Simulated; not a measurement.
# BH2O (doublet): from Hartree-Fock to the top rungs at distance O2–H4 = 2.097 Å, cc-pVDZ, part 2 of 2

Gaussian basis; cc-pVDZ, core rule «outside noble gas», up to 2 orbitals frozen.

## (8) CCSDT(Q) on UHF

in.yaml reads:

```yaml
crystal:
  periodic: [false, false, false]
  atoms:
    - {symbol: B, position_ang: [0.000000, -0.208986, 0.768185]}
    - {symbol: O, position_ang: [0.000000, 0.190174, -0.503703]}
    - {symbol: H, position_ang: [0.000000, 0.588415, 1.665832]}
    - {symbol: H, position_ang: [0.000000, -1.365561, -1.909797]}
basis:
  gaussian: {orbitals: cc-pVDZ}
magnetization: {spin_polarized: true, initial_magnetization: 1}
correlation: {method: ccsdt_q, electrons: outside_noble_gas}
```

Started as:

```bash
dft run in.yaml --threads 1 --pin off --events-out ev --progress --plain --max-ram 2393MiB
```

Log, shortened:

```text
Functional definition: HF
  name "HF"
  cite "Fock, Z. Phys. 61, 126 (1930) doi:10.1007/BF01340294"
  parent pbe
[...]
664 factors; integrals over basis functions are off by at most 1.9e-7 eV
[...]
mean field -2737.39346879 eV, -100.5973545063 hartree, gradient 1.7e-6 eV, S^2 1.329585; 17 other end points of the search recorded, 0 dependent functions left out
determinant -2737.39346879 eV, -100.5973545063 hartree, with singles and doubles -2745.10399629 eV, -100.8807111654 hartree
determinant -2737.31597519 eV, -100.5945066686 hartree, with singles and doubles -2745.10190752 eV, -100.8806344043 hartree
determinant -2737.08338161 eV, -100.5859590125 hartree, with singles and doubles -2745.19097986 eV, -100.8839077525 hartree
determinant -2736.03286079 eV, -100.5473530842 hartree, with singles and doubles -2742.31204517 eV, -100.7781088542 hartree
[...]
determinant -2737.39346879 eV, -100.5973545063 hartree, with singles and doubles -2745.18199448 eV, -100.8835775461 hartree
determinant -2737.31597519 eV, -100.5945066686 hartree, with singles and doubles -2745.17715019 eV, -100.8833995215 hartree
determinant -2737.08338161 eV, -100.5859590125 hartree, with singles and doubles -2745.19171908 eV, -100.8839349185 hartree
2 core orbitals not correlated: weight in the atoms' cores, before any rotation towards them, 1.000 or more for the frozen orbitals, at most 0.000 for the correlated occupied ones
reference -2737.08338161 eV, -100.5859590125 hartree; 6, 5 occupied and 30, 31 virtual orbitals, 664 factors
second order -8.02744633 eV of doubles, -0.00000000 eV of singles
cycle   1  -7.53262093 eV  change    4.9e-1 eV  update   1.7e-1
[...]
cycle  24  -8.51461486 eV  change   -1.3e-7 eV  update   5.4e-7
perturbative correction -0.04840194 eV, -0.0017787386 hartree
Total energy: -2745.64639842 eV, -100.9006440759 hartree
```

It took 27 s on 1 thread of Arm Neoverse V1, shared host; peak memory 0.33 GiB.

From the report: ⟨S²⟩ of the determinant 0.751 (pure doublet: 0.75); correlation -8.5630 eV; T1 0.032; largest double amplitude 0.11.

## (9) CASSCF and MRCISD+Q, 3 electrons in 3 orbitals

Changes to in.yaml since step 8:

```diff
@@ -9,3 +9,3 @@
   gaussian: {orbitals: cc-pVDZ}
-magnetization: {spin_polarized: true, initial_magnetization: 1}
-correlation: {method: ccsdt_q, electrons: outside_noble_gas}
+magnetization: {spin_polarized: false, initial_magnetization: 1}
+correlation: {method: fic_mrcisd_q, electrons: outside_noble_gas, active_space: {window: {electrons: 3, orbitals: 3}}}
```

The command is unchanged.

Log, shortened:

```text
Functional definition: HF
  name "HF"
  cite "Fock, Z. Phys. 61, 126 (1930) doi:10.1007/BF01340294"
  parent pbe
[...]
345 factors; integrals over basis functions are off by at most 1.1e-3 eV
[...]
mean field -2737.07522715 eV, -100.5856593414 hartree, gradient 3.3e-6 eV, S^2 0.750000; 0 other end points of the search recorded, 0 dependent functions left out
reference -2737.07522715 eV, -100.5856593414 hartree; 8, 7 occupied and 30, 31 virtual orbitals, 345 factors
state -2738.22804302 eV, -100.6280245434 hartree
contracted CI cycle   1: correlation 0.00000000 eV, 0.0000000000 hartree, residual 2.61e1 eV
contracted CI cycle   2: correlation -6.18168341 eV, -0.2271726753 hartree, residual 4.88e0 eV
contracted CI cycle   3: correlation -6.50880310 eV, -0.2391941023 hartree, residual 1.50e0 eV
contracted CI cycle   4: correlation -6.54441069 eV, -0.2405026568 hartree, residual 4.83e-1 eV
contracted CI cycle   5: correlation -6.54887664 eV, -0.2406667776 hartree, residual 1.95e-1 eV
contracted CI cycle   6: correlation -6.54947518 eV, -0.2406887735 hartree, residual 6.94e-2 eV
contracted CI cycle   7: correlation -6.54955514 eV, -0.2406917118 hartree, residual 2.53e-2 eV
contracted CI cycle   8: correlation -6.54956795 eV, -0.2406921828 hartree, residual 1.10e-2 eV
contracted CI cycle   9: correlation -6.54957029 eV, -0.2406922686 hartree, residual 4.89e-3 eV
contracted CI cycle  10: correlation -6.54957070 eV, -0.2406922839 hartree, residual 1.87e-3 eV
contracted CI cycle  11: correlation -6.54957076 eV, -0.2406922859 hartree, residual 6.07e-4 eV
state -2738.22804302 eV, -100.6280245434 hartree; corrected -2745.38262708 eV, -100.8909506578 hartree
Total energy: -2745.38262708 eV, -100.8909506578 hartree
```

Wall time 0.57 s (1 thread of Arm Neoverse V1, shared host).

From the report: 9 determinants; active occupations 1.85, 1.00, 0.15.

## (10) CASSCF and NEVPT2, 3 electrons in 3 orbitals

Changes to in.yaml since step 9:

```diff
@@ -10,2 +10,2 @@
 magnetization: {spin_polarized: false, initial_magnetization: 1}
-correlation: {method: fic_mrcisd_q, electrons: outside_noble_gas, active_space: {window: {electrons: 3, orbitals: 3}}}
+correlation: {method: sc_nevpt2, electrons: outside_noble_gas, active_space: {window: {electrons: 3, orbitals: 3}}}
```

The command is unchanged.

Log:

```text
Functional definition: HF
  name "HF"
  cite "Fock, Z. Phys. 61, 126 (1930) doi:10.1007/BF01340294"
  parent pbe
  exchange = exact_x
  correlation = 0
345 factors; integrals over basis functions are off by at most 1.1e-3 eV
mean field evaluation 1: about -2732.6533 eV, gradient 4.1e1 eV
mean field evaluation 2: about -2732.6556 eV, gradient 4.1e1 eV
mean field evaluation 4: about -2737.0148 eV, gradient 3.0e0 eV
mean field evaluation 8: about -2737.0752 eV, gradient 4.1e-3 eV
mean field -2737.07522715 eV, -100.5856593414 hartree, gradient 3.3e-6 eV, S^2 0.750000; 0 other end points of the search recorded, 0 dependent functions left out
reference -2737.07522715 eV, -100.5856593414 hartree; 8, 7 occupied and 30, 31 virtual orbitals, 345 factors
state -2738.22804302 eV, -100.6280245434 hartree
state -2738.22804302 eV, -100.6280245434 hartree; corrected -2744.81371845 eV, -100.8700436514 hartree
Total energy: -2744.81371845 eV, -100.8700436514 hartree
```

Run time: 0.33 s. Hardware: 1 thread of Arm Neoverse V1, shared host.

From the report: 9 determinants; active occupations 1.85, 1.00, 0.15.

## (11) CASSCF and MRCISD+Q, 11 electrons in 10 orbitals

Changes to in.yaml since step 10:

```diff
@@ -10,2 +10,2 @@
 magnetization: {spin_polarized: false, initial_magnetization: 1}
-correlation: {method: sc_nevpt2, electrons: outside_noble_gas, active_space: {window: {electrons: 3, orbitals: 3}}}
+correlation: {method: fic_mrcisd_q, electrons: outside_noble_gas, active_space: {window: {electrons: 11, orbitals: 10}, shells: [{species: B, l: s, shell: 2}, {species: B, l: p, shell: 2}, {species: H, l: s, shell: 1}, {species: O, l: s, shell: 2}, {species: O, l: p, shell: 2}]}}
```

Same command.

Log, shortened:

```text
Functional definition: HF
  name "HF"
  cite "Fock, Z. Phys. 61, 126 (1930) doi:10.1007/BF01340294"
  parent pbe
[...]
664 factors; integrals over basis functions are off by at most 1.9e-7 eV
[...]
mean field -2737.07531991 eV, -100.5856627506 hartree, gradient 3.2e-6 eV, S^2 0.750000; 0 other end points of the search recorded, 0 dependent functions left out
reference -2737.07531991 eV, -100.5856627506 hartree; 8, 7 occupied and 30, 31 virtual orbitals, 664 factors
state -2741.38726773 eV, -100.7441239101 hartree
contracted CI cycle   1: correlation 0.00000000 eV, 0.0000000000 hartree, residual 2.15e1 eV
contracted CI cycle   2: correlation -3.87111951 eV, -0.1422610179 hartree, residual 3.90e0 eV
contracted CI cycle   3: correlation -4.01553651 eV, -0.1475682450 hartree, residual 8.65e-1 eV
contracted CI cycle   4: correlation -4.02345112 eV, -0.1478591015 hartree, residual 2.19e-1 eV
contracted CI cycle   5: correlation -4.02390299 eV, -0.1478757074 hartree, residual 4.69e-2 eV
contracted CI cycle   6: correlation -4.02392425 eV, -0.1478764888 hartree, residual 1.14e-2 eV
contracted CI cycle   7: correlation -4.02392552 eV, -0.1478765353 hartree, residual 3.13e-3 eV
contracted CI cycle   8: correlation -4.02392561 eV, -0.1478765386 hartree, residual 7.29e-4 eV
state -2741.38726773 eV, -100.7441239101 hartree; corrected -2745.59030124 eV, -100.8985825427 hartree
Total energy: -2745.59030124 eV, -100.8985825427 hartree
Checks for a lower state left out: starts, orbital_swaps
```

Run time: 9.5 s. Hardware: 1 thread of Arm Neoverse V1, shared host; peak memory 0.54 GiB.

From the report: 26,656 determinants; active occupations 2.00, 1.98, 1.97, 1.95, 1.92, 1.00, 0.09, 0.05, 0.03, 0.02.

## (12) CASSCF and NEVPT2, 11 electrons in 10 orbitals

in.yaml reads:

```yaml
crystal:
  periodic: [false, false, false]
  atoms:
    - {symbol: B, position_ang: [0.000000, -0.208986, 0.768185]}
    - {symbol: O, position_ang: [0.000000, 0.190174, -0.503703]}
    - {symbol: H, position_ang: [0.000000, 0.588415, 1.665832]}
    - {symbol: H, position_ang: [0.000000, -1.365561, -1.909797]}
basis:
  gaussian: {orbitals: cc-pVDZ}
magnetization: {spin_polarized: false, initial_magnetization: 1}
correlation: {method: sc_nevpt2, electrons: outside_noble_gas, active_space: {window: {electrons: 11, orbitals: 10}, shells: [{species: B, l: s, shell: 2}, {species: B, l: p, shell: 2}, {species: H, l: s, shell: 1}, {species: O, l: s, shell: 2}, {species: O, l: p, shell: 2}]}}
```

The command is unchanged.

Log:

```text
Functional definition: HF
  name "HF"
  cite "Fock, Z. Phys. 61, 126 (1930) doi:10.1007/BF01340294"
  parent pbe
  exchange = exact_x
  correlation = 0
664 factors; integrals over basis functions are off by at most 1.9e-7 eV
mean field evaluation 1: about -2732.6533 eV, gradient 4.1e1 eV
mean field evaluation 2: about -2732.6556 eV, gradient 4.1e1 eV
mean field evaluation 4: about -2737.0148 eV, gradient 3.0e0 eV
mean field evaluation 8: about -2737.0753 eV, gradient 4.1e-3 eV
mean field -2737.07531991 eV, -100.5856627506 hartree, gradient 3.2e-6 eV, S^2 0.750000; 0 other end points of the search recorded, 0 dependent functions left out
reference -2737.07531991 eV, -100.5856627506 hartree; 8, 7 occupied and 30, 31 virtual orbitals, 664 factors
state -2741.38726773 eV, -100.7441239101 hartree
state -2741.38726773 eV, -100.7441239101 hartree; corrected -2744.78012656 eV, -100.8688091724 hartree
Total energy: -2744.78012656 eV, -100.8688091724 hartree
Checks for a lower state left out: starts, orbital_swaps
```

It took 6 s on 1 thread of Arm Neoverse V1, shared host.

From the report: 26,656 determinants; active occupations 2.00, 1.98, 1.97, 1.95, 1.92, 1.00, 0.09, 0.05, 0.03, 0.02.

## (13) Natural occupations

Natural occupations of the CASSCF valence state about the gap (report; correlated orbitals 1 to 10): 1.997, 1.978, 1.966, 1.947, 1.922, 1.000, 0.088, 0.054, 0.027, 0.021. The count of effectively unpaired electrons, Σ n²(2 − n)², is 1.08; a single determinant of this spin has 1.

## (14) All levels against the top one

No level here is safe as a reference; RCCSDT(Q) serves as a yardstick only. Rows without a time come out of other runs: HF, MP2 and CCSD of CCSD(T), CCSDT of CCSDT(Q), CASSCF and MRCISD of the multireference runs.

Differences are taken before rounding.

```csv
method,energy from the lowest RHF (kJ/mol),from RCCSDT(Q) (kJ/mol),time
RHF,0.0,+825.0,
RMP2,-775.2,+49.8,
UMP2,-775.3,+49.7,
CISD,-724.4,+100.7,1.3 s
RCCSD,-783.1,+41.9,
UCCSD,-783.1,+41.9,
RCCSD(T),-820.3,+4.7,2.4 s
UCCSD(T),-820.4,+4.7,4.7 s
BCCD(T),-820.1,+4.9,2.8 s
RCCSDT,-822.3,+2.7,
UCCSDT,-822.3,+2.7,
RCCSDT(Q),-825.0,0,27 s
UCCSDT(Q),-827.0,-2.0,27 s
CASSCF pair,-111.2,+713.8,
NEVPT2 pair,-746.7,+78.4,0.33 s
MRCISD pair,-743.2,+81.9,
MRCISD+Q pair,-801.5,+23.5,0.57 s
CASSCF valence,-416.0,+409.0,
NEVPT2 valence,-743.4,+81.6,6 s
MRCISD valence,-804.3,+20.7,
MRCISD+Q valence,-821.6,+3.5,9.5 s
```

Among the levels timed on like hardware and quicker than the yardstick, those that no quicker one beats, quickest first: NEVPT2 pair (0.33 s, +78.4 kJ/mol); MRCISD+Q pair (0.57 s, +23.5 kJ/mol); RCCSD(T) (2.4 s, +4.7 kJ/mol); UCCSD(T) (4.7 s, +4.7 kJ/mol); MRCISD+Q valence (9.5 s, +3.5 kJ/mol).

Left out of the table: UHF (another determinant or state than the rows shown).

## (15) Summary of results

What follows sums up all 2 parts.

| quantity | value |
| --- | --- |
| RCCSDT(Q) below the RHF energy | -8.5509 eV |
| RMP2 from RCCSDT(Q) | +49.8 kJ/mol |
| UMP2 from RCCSDT(Q) | +49.7 kJ/mol |
| RCCSD from RCCSDT(Q) | +41.9 kJ/mol |
| RCCSD(T) from RCCSDT(Q) | +4.7 kJ/mol |
| UCCSD(T) from RCCSDT(Q) | +4.7 kJ/mol |
| UCCSDT(Q) from RCCSDT(Q) | -2.0 kJ/mol |
| NEVPT2 pair from RCCSDT(Q) | +78.4 kJ/mol |
| MRCISD+Q pair from RCCSDT(Q) | +23.5 kJ/mol |
| NEVPT2 valence from RCCSDT(Q) | +81.6 kJ/mol |
| T1 diagnostic | 0.034 |
| effectively unpaired electrons | 1.08 |

RCCSD(T) lands +4.7 kJ/mol from the yardstick (0.6 % of the correlation energy). One determinant dominates. Coupled cluster took another determinant than the lowest Hartree-Fock one. Warnings: spin contamination; coupled cluster took another determinant than the lowest.
